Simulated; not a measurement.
In the unnamed program at the LDA level (PAW), Mg in the hcp (Mg type) structure (P6_3/mmc) relaxes to a = 3.147 Å, c = 5.038 Å. Mg has 12 nearest neighbours from 3.11 Å (anticuboctahedral).

Electronic character: metallic (no gap).

An equation-of-state fit gives a bulk modulus of 396 kbar. The relaxed-ion elastic constants in GPa are C11 = 66.8, C12 = 27.9, C13 = 23.5, C33 = 75.7, C44 = 20.2. The elastic constants imply a Debye temperature near 398 K. The highest mode at Γ lies at 262 cm⁻¹.

Measured, for comparison: V (Å³/atom) 22.65 [static lattice; 0 K; as given in K. Lejaeghere, V. Van Speybroeck, G. Van Oost et al., Critical reviews in solid state and materials sciences (2013), arXiv:1204.2733] against 21.60; B₀ (GPa) 38.6 [static lattice; 0 K; as given in K. Lejaeghere, V. Van Speybroeck, G. Van Oost et al., Critical reviews in solid state and materials sciences (2013), arXiv:1204.2733] against 39.6; C11 (GPa) 63.5 [0 K or low temperature; 0 K; as given in arXiv:2305.03577] against 66.8. The calculation is for a static lattice.

Symmetry was held in the LDA relaxation. As this level gives no gap, shear constants depend on the k-mesh and smearing (Fermi–Dirac, 0.1 eV here). As this level gives no gap, phonon frequencies hold no LO–TO term and depend on the k-mesh and smearing (Fermi–Dirac, 0.1 eV here). Axis ratios of metals converge slowly with the k-mesh, so a and c are less sure than the volume. On the denser mesh and wider smearing of the elastic run this cell carries a stress of 0.5 GPa.

Potentials: the earlier of the program's two PAW sets. The files were generated under PBE; for other functionals the program regenerates the frozen cores, and for LDA and PBEsol the local potential too.
